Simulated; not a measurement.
Results of PBE-D3(BJ) (plane waves, PAW) for chalcopyrite CuGaS₂.

Numerical settings: plane-wave cutoff 520 eV, 10×10×10 k mesh, Fermi–Dirac smearing 0.01 eV, no spin polarisation, scalar-relativistic PAW data made under PBE.

Shape and atoms are relaxed at each volume.

The direct gap at Γ against volume; x = 100 ln(V/18.464 Å³). One gap is withheld.

| V (Å³/atom) | x | gap (eV) |
|---|---|---|
| 17.726 | -4.08 | 1.051 |
| 18.095 | -2.02 | 0.942 |
| 18.464 | 0.00 | 0.837 |
| 18.834 | 1.98 | 0.738 |
| 19.203 | 3.92 | ? |

Q: Fit a straight line to the rows shown, give the volume deformation potential and predict the withheld gap.

A: Means of the 4 rows: x̄ = -1.030, ȳ = 0.8920 eV. Σ(x − x̄)(y − ȳ) = -1.0546 and Σ(x − x̄)² = 20.404, so the slope is -0.0517 eV per unit of x, and dE_g/d ln V = -5.2 eV. At x = 3.92: 0.8920 + (-0.0517) × (3.92 − (-1.030)) = 0.636 eV. The run gives 0.643 eV, 0.007 eV above the line, as the curve bends the same way over all rows.

Measured, for comparison: band gap 2.5 eV (temperature not stated, no zero-point or thermal correction, direct or pseudo-direct at Γ; as tabulated in Ghosh et al. (2024), arXiv:2401.16805).

Spin–orbit coupling is not included.

Note: the bulk modulus comes from volumes at which shape and atoms were relaxed.
